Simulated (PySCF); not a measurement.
PySCF input (M06-2X/def2-TZVPD):

```python
from pyscf import gto, scf, dft

mol = gto.M(
    atom='''
    O     1.20658869    0.36799909    0.00068002
    C     0.00698858    0.45955660    0.00422978
    H    -0.47792835    1.45963378    0.01456184
    C    -0.93985031   -0.70428260   -0.00438795
    H    -0.39648042   -1.64711033   -0.01432287
    H    -1.58858758   -0.65218542    0.87499826
    H    -1.59254277   -0.63597468   -0.87972837
    ''',
    basis='def2-tzvpd',
    charge=0,
    spin=0,
    verbose=4,
)

mf = dft.RKS(mol, xc='m062x').density_fit(auxbasis='def2-universal-jkfit')
mf.grids.level = 4
mf.conv_tol = 1e-9
mf.max_cycle = 100
mf.max_memory = 1500
mf.kernel()
if not mf.converged:
    mf = mf.newton()
    mf.kernel(mf.make_rdm1())
mf.analyze()
```

Output:

```
PySCF version 2.14.0

[INPUT] verbose = 4
[INPUT] num. atoms = 7
[INPUT] num. electrons = 24
[INPUT] charge = 0
[INPUT] spin (= nelec alpha-beta = 2S) = 0
[INPUT] symmetry False subgroup None
[INPUT] Mole.unit = angstrom
[INPUT] Symbol           X                Y                Z      unit          X                Y                Z       unit  Magmom
[INPUT]  1 O      1.206588690000   0.367999090000   0.000680020000 AA    2.280122169098   0.695417494189   0.001285051559 Bohr   0.0
[INPUT]  2 C      0.006988580000   0.459556600000   0.004229780000 AA    0.013206502200   0.868436112736   0.007993125767 Bohr   0.0
[INPUT]  3 H     -0.477928350000   1.459633780000   0.014561840000 AA   -0.903153688665   2.758308086364   0.027517889470 Bohr   0.0
[INPUT]  4 C     -0.939850310000  -0.704282600000  -0.004387950000 AA   -1.776059683988  -1.330901228297  -0.008292023748 Bohr   0.0
[INPUT]  5 H     -0.396480420000  -1.647110330000  -0.014322870000 AA   -0.749239407553  -3.112587420642  -0.027066301618 Bohr   0.0
[INPUT]  6 H     -1.588587580000  -0.652185420000   0.874998260000 AA   -3.001995451086  -1.232451826234   1.653507070871 Bohr   0.0
[INPUT]  7 H     -1.592542770000  -0.635974680000  -0.879728370000 AA   -3.009469676956  -1.201817967358  -1.662445683310 Bohr   0.0

nuclear repulsion = 69.8335697511822
number of shells = 60
number of NR pGTOs = 203
number of NR cGTOs = 150
basis = def2-tzvpd
ecp = {}

******** <class 'pyscf.df.df_jk.DFRKS'> ********
method = DFRKS
initial guess = minao
damping factor = 0
level_shift factor = 0
DIIS = <class 'pyscf.scf.diis.CDIIS'>
diis_start_cycle = 1
diis_space = 8
diis_damp = 0
SCF conv_tol = 1e-09
SCF conv_tol_grad = None
SCF max_cycles = 100
direct_scf = False
XC library pyscf.dft.libxc version 7.1.2
    S. Lehtola, C. Steigemann, M. J. T. Oliveira, and M. A. L. Marques,  SoftwareX 7, 1–5 (2018)
XC functionals = m062x
    Y. Zhao and D. G. Truhlar,  Theor. Chem. Acc. 120, 215 (2008)
    Y. Zhao and D. G. Truhlar,  Theor. Chem. Acc. 120, 215 (2008)
radial grids:
    Treutler-Ahlrichs [JCP 102, 346 (1995); DOI:10.1063/1.469408] (M4) radial grids

becke partition: Becke, JCP 88, 2547 (1988); DOI:10.1063/1.454033
pruning grids: <function nwchem_prune>
grids dens level: 4
symmetrized grids: False
atomic radii adjust function: <function treutler_atomic_radii_adjust>
small_rho_cutoff = 0
Set gradient conv threshold to 3.16228e-05
Initial guess from minao.
tot grids = 148312
******** <class 'pyscf.df.df.DF'> ********
auxbasis = def2-universal-jkfit
init E= -154.097360053184
  HOMO = -0.327803501077554  LUMO = -0.0736459712025628  gap/eV = 6.91598
cycle= 1 E= -153.708686116433  delta_E= 0.389  |g|= 0.729  |ddm|= 2.05
[...]
cycle= 10 E= -153.821262229704  delta_E= -1.1e-10  |g|= 2.94e-06  |ddm|= 4.26e-05
  HOMO = -0.336501743057912  LUMO = 0.0128468236671723  gap/eV = 9.50626
Extra cycle  E= -153.821262229706  delta_E= -1.76e-12  |g|= 2.06e-06  |ddm|= 9.03e-06
converged SCF energy = -153.821262229706
**** SCF Summaries ****
Total Energy =                        -153.821262229706235
Nuclear Repulsion Energy =              69.833569751182225
One-electron Energy =                 -346.290371857461707
Two-electron Energy =                  122.635539876573262
Two-electron Coulomb Energy =          143.469067897104281
DFT Exchange-Correlation Energy =      -20.833528020531027
HOMO-LUMO gap [eV] =                     9.506258704690003
**** MO energy ****
MO #1   energy= -19.6322271112352  occ= 2
MO #2   energy= -10.6352347828655  occ= 2
MO #3   energy= -10.5490592433481  occ= 2
MO #4   energy= -1.17962866220275  occ= 2
MO #5   energy= -0.854989814203343 occ= 2
MO #6   energy= -0.670408264247914 occ= 2
MO #7   energy= -0.564883983966041 occ= 2
MO #8   energy= -0.520525206925811 occ= 2
MO #9   energy= -0.520090455492519 occ= 2
MO #10  energy= -0.470162940315404 occ= 2
MO #11  energy= -0.438836067086214 occ= 2
MO #12  energy= -0.336501743057912 occ= 2
MO #13  energy= 0.0128468236671723 occ= 0
MO #14  energy= 0.0160316441435231 occ= 0
MO #15  energy= 0.0385564793793023 occ= 0
MO #16  energy= 0.0640393081723126 occ= 0
MO #17  energy= 0.0657415734811057 occ= 0
MO #18  energy= 0.090024146924499  occ= 0
MO #19  energy= 0.0997803200777243 occ= 0
MO #20  energy= 0.101361986350523  occ= 0
MO #21  energy= 0.111539990363157  occ= 0
MO #22  energy= 0.146217078214423  occ= 0
MO #23  energy= 0.158070596606851  occ= 0
MO #24  energy= 0.178004419254855  occ= 0
MO #25  energy= 0.181178735535776  occ= 0
MO #26  energy= 0.220598834643426  occ= 0
MO #27  energy= 0.222056883258674  occ= 0
MO #28  energy= 0.233554131919317  occ= 0
MO #29  energy= 0.244639694949433  occ= 0
MO #30  energy= 0.264118787995212  occ= 0
MO #31  energy= 0.28065441418125   occ= 0
MO #32  energy= 0.281256055193637  occ= 0
MO #33  energy= 0.290168904763468  occ= 0
MO #34  energy= 0.298319103265862  occ= 0
MO #35  energy= 0.298990745328657  occ= 0
MO #36  energy= 0.321246670158512  occ= 0
MO #37  energy= 0.335376745091614  occ= 0
MO #38  energy= 0.339385094936015  occ= 0
MO #39  energy= 0.364852394717193  occ= 0
MO #40  energy= 0.367890704900295  occ= 0
MO #41  energy= 0.376137911522318  occ= 0
MO #42  energy= 0.402020588142533  occ= 0
MO #43  energy= 0.405183224242196  occ= 0
MO #44  energy= 0.413155365929307  occ= 0
MO #45  energy= 0.417018892904515  occ= 0
MO #46  energy= 0.423860546876305  occ= 0
MO #47  energy= 0.475786735518766  occ= 0
MO #48  energy= 0.478389891229994  occ= 0
MO #49  energy= 0.516100689945429  occ= 0
MO #50  energy= 0.549593902329705  occ= 0
MO #51  energy= 0.556233118869622  occ= 0
MO #52  energy= 0.570377662730631  occ= 0
MO #53  energy= 0.591666650894485  occ= 0
MO #54  energy= 0.598427533327616  occ= 0
MO #55  energy= 0.615260771736851  occ= 0
MO #56  energy= 0.622056391766627  occ= 0
MO #57  energy= 0.627582335074259  occ= 0
MO #58  energy= 0.674302775014212  occ= 0
MO #59  energy= 0.702041634445377  occ= 0
MO #60  energy= 0.722360002603224  occ= 0
MO #61  energy= 0.723004749778106  occ= 0
MO #62  energy= 0.739892565315038  occ= 0
MO #63  energy= 0.763840967135859  occ= 0
MO #64  energy= 0.796794494410847  occ= 0
MO #65  energy= 0.88557561981564   occ= 0
MO #66  energy= 0.896729701453349  occ= 0
MO #67  energy= 0.922641958321368  occ= 0
MO #68  energy= 0.949830194046067  occ= 0
MO #69  energy= 0.963857241896152  occ= 0
MO #70  energy= 1.05442269782817   occ= 0
MO #71  energy= 1.12704058831568   occ= 0
MO #72  energy= 1.15655152696041   occ= 0
MO #73  energy= 1.15918678307549   occ= 0
MO #74  energy= 1.2077583077829    occ= 0
MO #75  energy= 1.21433519021306   occ= 0
MO #76  energy= 1.27033721507678   occ= 0
MO #77  energy= 1.36474338174571   occ= 0
MO #78  energy= 1.44513941737279   occ= 0
MO #79  energy= 1.63319686692956   occ= 0
MO #80  energy= 1.66295210888119   occ= 0
MO #81  energy= 1.73473950879771   occ= 0
MO #82  energy= 1.75930750677647   occ= 0
MO #83  energy= 1.8007583330191    occ= 0
MO #84  energy= 1.80267614801448   occ= 0
MO #85  energy= 1.80715106381301   occ= 0
MO #86  energy= 1.83455020435807   occ= 0
MO #87  energy= 1.87295781094199   occ= 0
MO #88  energy= 1.95908784003971   occ= 0
MO #89  energy= 1.96669723702399   occ= 0
MO #90  energy= 1.99113611964687   occ= 0
MO #91  energy= 2.04325366675052   occ= 0
MO #92  energy= 2.07553144948819   occ= 0
MO #93  energy= 2.17230975226978   occ= 0
MO #94  energy= 2.23986430804537   occ= 0
MO #95  energy= 2.28455035826447   occ= 0
MO #96  energy= 2.30862378525778   occ= 0
MO #97  energy= 2.41701558308714   occ= 0
MO #98  energy= 2.42443785322326   occ= 0
MO #99  energy= 2.43964188761742   occ= 0
MO #100 energy= 2.48432951089103   occ= 0
MO #101 energy= 2.54155510731039   occ= 0
MO #102 energy= 2.63876399643074   occ= 0
MO #103 energy= 2.66322383977113   occ= 0
MO #104 energy= 2.69803124738432   occ= 0
MO #105 energy= 2.75308805143056   occ= 0
MO #106 energy= 2.81933972906821   occ= 0
MO #107 energy= 2.83818777076375   occ= 0
[...]
```
